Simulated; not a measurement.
# C2H8N2: one molecule under many settings, part 2 of 2

Gaussian basis; the settings change from run to run. Earlier steps stand in the parts before.

**6. wB97X/6-31G**

This run has finite nuclei, high accuracy, the search for lower states set to off.

in.yaml

```yaml
crystal:
  periodic: [false, false, false]
  atoms:
    - {symbol: C, position_ang: [-0.838411, 1.095500, -0.159737]}
    - {symbol: C, position_ang: [-0.094687, 0.248416, 0.861840]}
    - {symbol: N, position_ang: [0.948046, -0.605562, 0.327930]}
    - {symbol: N, position_ang: [0.427208, -1.554571, -0.578718]}
    - {symbol: H, position_ang: [-1.346365, 0.465346, -0.893476]}
    - {symbol: H, position_ang: [-1.597178, 1.715828, 0.324308]}
    - {symbol: H, position_ang: [-0.153655, 1.763758, -0.692160]}
    - {symbol: H, position_ang: [-0.799220, -0.398227, 1.391545]}
    - {symbol: H, position_ang: [0.377855, 0.893431, 1.610303]}
    - {symbol: H, position_ang: [1.669829, -0.035296, -0.103483]}
    - {symbol: H, position_ang: [0.392533, -1.211835, -1.533911]}
    - {symbol: H, position_ang: [1.014054, -2.376788, -0.554452]}
basis:
  gaussian: {orbitals: 6-31G, nuclear_model: gaussian}
hamiltonian: {xc: {name: wB97X}}
accuracy: high
scf: {lower_state_search: off}
```

The run is started by

```
dft run in.yaml --threads 4 --pin off --events-out ev --progress --plain --max-ram 10444MiB
```

Log, cut to the lines that bear on the results:

```text
Functional definition: wB97X
  name "wB97X"
  cite "Chai & Head-Gordon, J. Chem. Phys. 128, 084106 (2008) doi:10.1063/1.2834918"
  cite "Becke, J. Chem. Phys. 107, 8554 (1997) doi:10.1063/1.475007"
[...]
  # The coefficients of nought are those of the uniform gas.
[...]
      + exact_x_lr(omega)
[...]
      + integral(e_c_pw_opposite_spin*poly(b97_u_opposite, 1, cos1, cos2, cos3, cos4))
[...]
1464 factors; integrals over basis functions are off by at most 3.3e-9 eV
335 factors; integrals over basis functions are off by at most 2.0e-9 eV
[...]
mean field -5180.25426878 eV, -190.3708330751 hartree, gradient 1.6e-8 eV, S^2 0.000000; 0 other end points of the search recorded, 0 dependent functions left out
reference -5180.25426662 eV, -190.3708329958 hartree; 17, 17 occupied and 35, 35 virtual orbitals, 1464 factors
Total energy: -5180.25426662 eV, -190.3708329958 hartree
Checks for a lower state left out: stability, starts, cluster_reference, orbital_swaps, neighbouring_geometries, increment
```

Wall time 1.8 s (4 threads of AMD EPYC 9R45, shared host).

**7. PBE0/ANO-RCC-VTZP**

Changes to in.yaml since step 6:

```diff
@@ -16,5 +16,3 @@
 basis:
-  gaussian: {orbitals: 6-31G, nuclear_model: gaussian}
-hamiltonian: {xc: {name: wB97X}}
-accuracy: high
-scf: {lower_state_search: off}
+  gaussian: {orbitals: ANO-RCC-VTZP}
+hamiltonian: {xc: {name: PBE0}}
```

The command is unchanged.

Log:

```text
Functional definition: PBE0
  name "PBE0"
  cite "Adamo & Barone, J. Chem. Phys. 110, 6158 (1999) doi:10.1063/1.478522"
  cite "Perdew, Burke & Ernzerhof, Phys. Rev. Lett. 77, 3865 (1996) doi:10.1103/PhysRevLett.77.3865"
  parent pbe
  parameter a = 0.25
  parameter kappa = 0.804
  parameter beta = 0.06672455060314922
  exchange = (1 - a)*pbe_x(kappa = kappa, mu = beta*pi^2/3) + a*exact_x
  correlation = pbe_c(beta = beta)
1392 factors; their error is unknown
mean field evaluation 1: about -5172.5384 eV, gradient 6.6e1 eV
mean field evaluation 2: about -5165.5845 eV, gradient 8.5e1 eV
mean field evaluation 4: about -5182.0682 eV, gradient 3.7e0 eV
mean field evaluation 8: about -5182.0966 eV, gradient 7.9e-2 eV
mean field evaluation 16: about -5182.0801 eV, gradient 2.3e-5 eV
mean field -5182.08006816 eV, -190.4379299650 hartree, gradient 2.3e-5 eV, S^2 0.000000; 0 other end points of the search recorded, 0 dependent functions left out
reference -5182.08011811 eV, -190.4379318003 hartree; 17, 17 occupied and 215, 215 virtual orbitals, 1392 factors
Total energy: -5182.08011811 eV, -190.4379318003 hartree
Relativity: scalar
```

It took 1.8 s on 4 threads of AMD EPYC 9R45, shared host; peak memory 0.49 GiB.

**8. B2PLYP/6-31G**

Options: the search for lower states set to light.

Changes to in.yaml since step 7:

```diff
@@ -16,3 +16,5 @@
 basis:
-  gaussian: {orbitals: ANO-RCC-VTZP}
-hamiltonian: {xc: {name: PBE0}}
+  gaussian: {orbitals: 6-31G}
+hamiltonian: {xc: {name: B2PLYP}}
+scf: {lower_state_search: light}
+output: {forces: true}
```

Same command.

Log, cut to the lines that bear on the results:

```text
Functional definition: B2PLYP
  name "B2PLYP"
  cite "Grimme, J. Chem. Phys. 124, 034108 (2006) doi:10.1063/1.2148954"
  cite "Becke, Phys. Rev. A 38, 3098 (1988) doi:10.1103/PhysRevA.38.3098"
  cite "Lee, Yang & Parr, Phys. Rev. B 37, 785 (1988) doi:10.1103/PhysRevB.37.785"
[...]
777 factors; integrals over basis functions are off by at most 2.2e-4 eV
[...]
mean field -5169.84256063 eV, -189.9882098579 hartree, gradient 5.0e-6 eV, S^2 0.000000; 0 other end points of the search recorded, 0 dependent functions left out
4 core orbitals not correlated: weight in the atoms' cores, before any rotation towards them, 1.000 or more for the frozen orbitals, at most 0.000 for the correlated occupied ones
reference -5169.84267746 eV, -189.9882141514 hartree; 13, 13 occupied and 35, 35 virtual orbitals, 777 factors
second order -13.53226720 eV of doubles, -0.00000000 eV of singles
[...]
Atom 2 at     0.948046    -0.605562     0.327930 Å, force     0.432490     0.475986     0.231937 eV/Å
Atom 3 at     0.427208    -1.554571    -0.578718 Å, force     0.199958    -0.777676    -0.715427 eV/Å
Atom 4 at    -1.346365     0.465346    -0.893476 Å, force    -0.035949    -0.063541    -0.063090 eV/Å
Atom 5 at    -1.597178     1.715828     0.324308 Å, force    -0.058501     0.062684     0.042048 eV/Å
Atom 6 at    -0.153655     1.763758    -0.692160 Å, force     0.066376     0.085186    -0.064202 eV/Å
Atom 7 at    -0.799220    -0.398227     1.391545 Å, force    -0.012158    -0.023245     0.003596 eV/Å
Atom 8 at     0.377855     0.893431     1.610303 Å, force     0.028815     0.056845     0.061888 eV/Å
Atom 9 at     1.669829    -0.035296    -0.103483 Å, force     0.430412     0.139640     0.050668 eV/Å
Atom 10 at     0.392533    -1.211835    -1.533911 Å, force    -0.308581     0.061498    -0.304473 eV/Å
Atom 11 at     1.014054    -2.376788    -0.554452 Å, force    -0.131226    -0.395638     0.143306 eV/Å
Dipole moment:     0.201707     0.200203    -0.351782 e Å
```

Wall time 0.8 s (4 threads of AMD EPYC 9R45, shared host).

Largest force 1.075 eV/Å, dipole 2.17 D.

**9. revPBE0/x2c-TZVPPall**

Changes to in.yaml since step 8:

```diff
@@ -16,5 +16,4 @@
 basis:
-  gaussian: {orbitals: 6-31G}
-hamiltonian: {xc: {name: B2PLYP}}
-scf: {lower_state_search: light}
+  gaussian: {orbitals: x2c-TZVPPall}
+hamiltonian: {xc: {name: revPBE0}}
 output: {forces: true}
```

The command is unchanged.

Log, cut to the lines that bear on the results:

```text
Functional definition: revPBE0
  name "revPBE0"
  cite "Zhang & Yang, Phys. Rev. Lett. 80, 890 (1998) doi:10.1103/PhysRevLett.80.890"
  cite "Adamo & Barone, J. Chem. Phys. 110, 6158 (1999) doi:10.1063/1.478522"
  cite "Perdew, Burke & Ernzerhof, Phys. Rev. Lett. 77, 3865 (1996) doi:10.1103/PhysRevLett.77.3865"
[...]
1142 factors; their error is unknown
[...]
mean field -5185.72414871 eV, -190.5718474550 hartree, gradient 2.7e-5 eV, S^2 0.000000; 0 other end points of the search recorded, 0 dependent functions left out
[...]
reference -5185.72418575 eV, -190.5718488164 hartree; 17, 17 occupied and 219, 219 virtual orbitals, 1142 factors
Total energy: -5185.72418575 eV, -190.5718488164 hartree
Relativity: scalar
Atom 0 at    -0.838411     1.095500    -0.159737 Å, force    -0.092193     0.103902    -0.084744 eV/Å
[...]
Atom 2 at     0.948046    -0.605562     0.327930 Å, force     0.231514     0.017436     0.062580 eV/Å
Atom 3 at     0.427208    -1.554571    -0.578718 Å, force    -0.085764    -0.166957    -0.129861 eV/Å
Atom 4 at    -1.346365     0.465346    -0.893476 Å, force    -0.002071     0.022828     0.003716 eV/Å
Atom 5 at    -1.597178     1.715828     0.324308 Å, force    -0.003471     0.004942    -0.004922 eV/Å
Atom 6 at    -0.153655     1.763758    -0.692160 Å, force    -0.012508     0.002565    -0.002667 eV/Å
Atom 7 at    -0.799220    -0.398227     1.391545 Å, force     0.004856     0.012419     0.006879 eV/Å
Atom 8 at     0.377855     0.893431     1.610303 Å, force    -0.003884    -0.004900     0.000435 eV/Å
Atom 9 at     1.669829    -0.035296    -0.103483 Å, force    -0.022892    -0.017902     0.007387 eV/Å
Atom 10 at     0.392533    -1.211835    -1.533911 Å, force     0.031818    -0.026848     0.020249 eV/Å
Atom 11 at     1.014054    -2.376788    -0.554452 Å, force     0.004937     0.030550    -0.021701 eV/Å
Dipole moment:     0.160709     0.155486    -0.266482 e Å
```

It took 1.6 s on 4 threads of AMD EPYC 9R45, shared host; peak memory 0.56 GiB.

Largest force 0.240 eV/Å, dipole 1.67 D.

**10. RPBE/def2-TZVPD**

This run has D3(BJ) with three-body dispersion, high accuracy, the search for lower states set to light.

Changes to in.yaml since step 9:

```diff
@@ -16,4 +16,6 @@
 basis:
-  gaussian: {orbitals: x2c-TZVPPall}
-hamiltonian: {xc: {name: revPBE0}}
+  gaussian: {orbitals: def2-TZVPD}
+hamiltonian: {xc: {name: RPBE}, dispersion: d3bjatm}
+accuracy: high
+scf: {lower_state_search: light}
 output: {forces: true}
```

Same command.

Log, cut to the lines that bear on the results:

```text
Functional definition: RPBE
  name "RPBE"
  cite "Hammer, Hansen & Nørskov, Phys. Rev. B 59, 7413 (1999) doi:10.1103/PhysRevB.59.7413"
  cite "Perdew, Burke & Ernzerhof, Phys. Rev. Lett. 77, 3865 (1996) doi:10.1103/PhysRevLett.77.3865"
[...]
3758 factors; integrals over basis functions are off by at most 3.8e-9 eV
[...]
mean field -5185.68714801 eV, -190.5704877044 hartree, gradient 4.6e-8 eV, S^2 0.000000; 0 other end points of the search recorded, 0 dependent functions left out
[...]
reference -5185.68715273 eV, -190.5704878777 hartree; 17, 17 occupied and 203, 203 virtual orbitals, 3758 factors
Total energy: -5186.61639108 eV, -190.6046367573 hartree
Atom 0 at    -0.838411     1.095500    -0.159737 Å, force    -0.069666     0.075849    -0.097582 eV/Å
Atom 1 at    -0.094687     0.248416     0.861840 Å, force    -0.147166     0.120279     0.162952 eV/Å
Atom 2 at     0.948046    -0.605562     0.327930 Å, force     0.380341    -0.092386     0.461476 eV/Å
Atom 3 at     0.427208    -1.554571    -0.578718 Å, force    -0.519193    -0.308940    -0.044356 eV/Å
Atom 4 at    -1.346365     0.465346    -0.893476 Å, force    -0.107122    -0.142767    -0.159533 eV/Å
Atom 5 at    -1.597178     1.715828     0.324308 Å, force    -0.183485     0.147431     0.121370 eV/Å
Atom 6 at    -0.153655     1.763758    -0.692160 Å, force     0.165399     0.141520    -0.115512 eV/Å
Atom 7 at    -0.799220    -0.398227     1.391545 Å, force    -0.167550    -0.145676     0.116283 eV/Å
Atom 8 at     0.377855     0.893431     1.610303 Å, force     0.113447     0.153159     0.163619 eV/Å
Atom 9 at     1.669829    -0.035296    -0.103483 Å, force     0.289609     0.255330    -0.167798 eV/Å
Atom 10 at     0.392533    -1.211835    -1.533911 Å, force    -0.011842     0.132963    -0.420114 eV/Å
Atom 11 at     1.014054    -2.376788    -0.554452 Å, force     0.257228    -0.336762    -0.020804 eV/Å
Dipole moment:     0.148022     0.156116    -0.254041 e Å
```

It took 6 s on 4 threads of AMD EPYC 9R45, shared host; peak memory 1.3 GiB.

Largest force 0.606 eV/Å, dipole 1.60 D.

**11. The runs in one table**

```csv
level,charge,multiplicity,geometry,functions,energy (eV),time
B97M-V/6-31++G**,0,1,relaxed,124,-5183.389,2 s
rPW86-PBE/ANO-RCC-VTZP,0,1,shaken,232,-5189.537,3.2 s
wB97X/cc-pVDZ,0,1,relaxed,96,-5182.325,1.1 s
B2GP-PLYP/STO-3G,1,2,scaled,28,-5098.029,0.85 s
wB97X/6-31G,0,1,relaxed,52,-5180.254,1.8 s
PBE0/ANO-RCC-VTZP,0,1,relaxed,232,-5182.080,1.8 s
B2PLYP/6-31G,0,1,relaxed,52,-5173.496,0.8 s
revPBE0/x2c-TZVPPall,0,1,relaxed,236,-5185.724,1.6 s
RPBE/def2-TZVPD,0,1,relaxed,220,-5186.616,6 s
```

**12. Summary of results**

The summary covers parts 1 to 2.

| quantity | value |
| --- | --- |
| runs | 9 |
| quickest | B2PLYP/6-31G, 0.8 s |
| slowest | RPBE/def2-TZVPD, 6 s |
| spread of total energies, same state and geometry | 13.1 eV |
| dipole, same state and geometry | 1.60 to 2.17 D |

**Reading.** RPBE/def2-TZVPD took 8 times as long as B2PLYP/6-31G. The jobs differ in tasks and options as well as level. Total energies at one charge and spin differ by 13 eV between levels, so only differences within one level mean anything. At the PBE0-D4/def2-TZVP geometry and in the same state, runs without warnings or point charges leave forces up to 1.08 eV/Å (B2PLYP/6-31G), against 18.1 eV/Å where the atoms were moved. At that geometry and state the dipole changes by 36 % between the lowest and highest value.
